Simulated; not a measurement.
# CO (carbon monoxide), step by step

Aim: a series of 8 runs (HF/6-31G**, UHF/6-31G**) of CO. 

The calculation is run with an electronic-structure code.

**Measured values to compare with.**

From NIST CCCBDB, for the gas: vertical ionisation energy 14.01 eV.

How close the calculation comes is told below.

### 1 The structure to begin with

CO: 2 atoms, total charge 0, spin state singlet. As SMILES, `[C-]#[O+]`. Geometry: relaxed at PBE0-D4/def2-TZVP.

Bond lengths: C1–O2 1.123 Å.

### 2 A single-point energy at HF/6-31G(d,p) (Cartesian functions) (run 1)

run.yaml

```yaml
crystal:
  periodic: [false, false, false]
  atoms:
    - {symbol: C, position_ang: [0.479900, -0.155100, 0.247200]}
    - {symbol: O, position_ang: [-0.479900, 0.155100, -0.247200]}
basis:
  gaussian:
    orbitals: 6-31G_st__st_.json
hamiltonian:
  xc: hf
output: {orbitals: {seedname: orbitals}}
```

The basis set 6-31G** is read from a file made from the Basis Set Exchange's data (not shown).

Started as:

```bash
dft run run.yaml --threads 1 --pin off --max-ram 2610MiB --events-out events.jsonl --progress --plain --runs-dir runs
```

The program printed:

```text
Warning: RAYON_NUM_THREADS=1 ignored (pool sized by the plan → 1); use --threads N
Functional definition: HF
  name "HF"
  exchange = exact_x
  correlation = 0
272 factors; integrals over basis functions are off by at most 4.6e-4 eV
mean field evaluation 1: about -3066.6116 eV, gradient 2.4e1 eV
mean field evaluation 2: about -3066.6181 eV, gradient 2.5e1 eV
mean field evaluation 4: about -3067.7395 eV, gradient 1.6e0 eV
mean field evaluation 8: about -3067.7472 eV, gradient 5.7e-5 eV
mean field -3067.74717146 eV, -112.7376291575 hartree, gradient 1.2e-5 eV, S^2 0.000000; 0 other end points of the search recorded, 0 dependent functions left out
reference -3067.74717146 eV, -112.7376291575 hartree; 7, 7 occupied and 23, 23 virtual orbitals, 272 factors
Total energy: -3067.74717146 eV, -112.7376291575 hartree
```

It took 0.08 s on 1 thread of Arm Neoverse V2, shared host.

### 3 A single-point energy at UHF/6-31G(d,p) (Cartesian functions, fill excite 0 0, maximum overlap yes) (run 2)

run.yaml, as its differences from that of step 2:

```diff
@@ -8,4 +8,10 @@
     orbitals: 6-31G_st__st_.json
+    initial_orbitals: start.molden
+    maximum_overlap: true
+magnetization:
+  spin_polarized: true
+  initial_magnetization: 0
 hamiltonian:
   xc: hf
-output: {orbitals: {seedname: orbitals}}
+output:
+  orbitals: {seedname: orbitals}
```

The basis set 6-31G** is read from a file made from the Basis Set Exchange's data (not shown).

Started as:

```bash
dft run run.yaml --threads 1 --pin off --max-ram 2610MiB --events-out events.jsonl --progress --plain --runs-dir runs
```

The program printed, shortened:

```text
Warning: RAYON_NUM_THREADS=1 ignored (pool sized by the plan → 1); use --threads N
Functional definition: HF
  name "HF"
[...]
272 factors; integrals over basis functions are off by at most 4.6e-4 eV
[...]
mean field -3060.42771781 eV, -112.4686441970 hartree, gradient 2.4e-6 eV, S^2 1.029828; 0 other end points of the search recorded, 0 dependent functions left out
reference -3060.42771781 eV, -112.4686441970 hartree; 7, 7 occupied and 23, 23 virtual orbitals, 272 factors
Total energy: -3060.42771781 eV, -112.4686441970 hartree
Checks for a lower state left out: stability, starts, cluster_reference, orbital_swaps, neighbouring_geometries, increment
```

Run time: 0.12 s. Hardware: 1 thread of Arm Neoverse V2, shared host.

Runs 3 to 7 aren't shown in full; the table further down has their settings and results.

### 4 The doublet cation: the energy at UHF/6-31G(d,p) (Cartesian functions) (run 8)

in.yaml

```yaml
crystal:
  periodic: [false, false, false]
  atoms:
    - {symbol: C, position_ang: [0.479900, -0.155100, 0.247200]}
    - {symbol: O, position_ang: [-0.479900, 0.155100, -0.247200]}
basis:
  gaussian:
    orbitals: 6-31G_st__st_.json
total_charge: 1
magnetization:
  spin_polarized: true
  initial_magnetization: 1
hamiltonian:
  xc: hf
```

The basis set 6-31G** is read from a file made from the Basis Set Exchange's data (not shown).

Started as:

```bash
dft run in.yaml --threads 1 --pin off --max-ram 2610MiB --events-out events.jsonl --progress --plain --runs-dir runs
```

The program printed:

```text
Warning: RAYON_NUM_THREADS=1 ignored (pool sized by the plan → 1); use --threads N
Functional definition: HF
  name "HF"
  exchange = exact_x
  correlation = 0
272 factors; integrals over basis functions are off by at most 4.6e-4 eV
mean field evaluation 1: about -3046.6132 eV, gradient 4.4e1 eV
mean field evaluation 2: about -3046.6201 eV, gradient 4.4e1 eV
mean field evaluation 4: about -3054.2613 eV, gradient 3.4e0 eV
mean field evaluation 8: about -3054.6322 eV, gradient 9.4e-1 eV
mean field evaluation 16: about -3052.5737 eV, gradient 2.9e-1 eV
mean field evaluation 32: about -3054.6173 eV, gradient 9.4e-1 eV
mean field -3054.72067317 eV, -112.2589141748 hartree, gradient 8.4e-5 eV, S^2 0.992967; 0 other end points of the search recorded, 0 dependent functions left out
reference -3054.72067317 eV, -112.2589141748 hartree; 7, 6 occupied and 23, 24 virtual orbitals, 272 factors
Total energy: -3054.72067317 eV, -112.2589141748 hartree
```

It took 0.12 s on 1 thread of Arm Neoverse V2, shared host.

### 5 All runs side by side

```
run                                                                    level         starting guess  maximum overlap       partner  energy (Eh)  wall time
  1                                         HF/6-31G** (Cartesian functions)                      –                –          base  -112.737629     0.08 s
  2  UHF/6-31G** (Cartesian functions, fill excite 0 0, maximum overlap yes)  ground-state orbitals              yes       excited  -112.468644     0.12 s
  3                                        UHF/6-31G** (Cartesian functions)                      –                –       triplet  -112.537639     0.12 s
  4  UHF/6-31G** (Cartesian functions, fill excite 0 1, maximum overlap yes)  ground-state orbitals              yes       excited  -112.468644     0.12 s
  5      UHF/6-31G** (Cartesian functions, fill hole 0, maximum overlap yes)  ground-state orbitals              yes     core hole   -92.748436     0.14 s
  6      UHF/6-31G** (Cartesian functions, fill hole 1, maximum overlap yes)  ground-state orbitals              yes     core hole  -101.784875     0.28 s
  7      UHF/6-31G** (Cartesian functions, fill hole 4, maximum overlap yes)  ground-state orbitals              yes  valence hole  -112.180042      0.1 s
  8                                        UHF/6-31G** (Cartesian functions)                      –                –        cation  -112.258914     0.12 s
```

### 6 Summary of results

```
                                          quantity          value
               doublet cation, run 8: total energy  -112.25891 Eh
                       doublet cation, run 8: ⟨S²⟩          0.993
vertical ionisation energy (to the doublet cation)      13.026 eV
  vertical energy of the triplet above the singlet       5.442 eV
```

What this shows: The vertical ionisation energy comes to 13.03 eV (300 kcal/mol). −ε(HOMO) before ionisation, 14.89 eV, is 1.86 eV above this ionisation energy. The measured vertical value is 14.01 eV (NIST CCCBDB): this level is 0.98 eV (7 %) too low. Its partner is spin-contaminated (⟨S²⟩ = 0.99 against 0.75), so the difference is in doubt. At this shape the triplet lies 5.44 eV (125 kcal/mol) above the singlet. Spin contamination of the reference: run 2 ⟨S²⟩ = 1.03, run 4 ⟨S²⟩ = 1.03, run 6 ⟨S²⟩ = 1.24, run 8 ⟨S²⟩ = 0.99. Where it is this large, the reference is a mixture of spin states, and values that rest on it are in doubt. All runs together took 1.1 s, the longest 0.28 s.
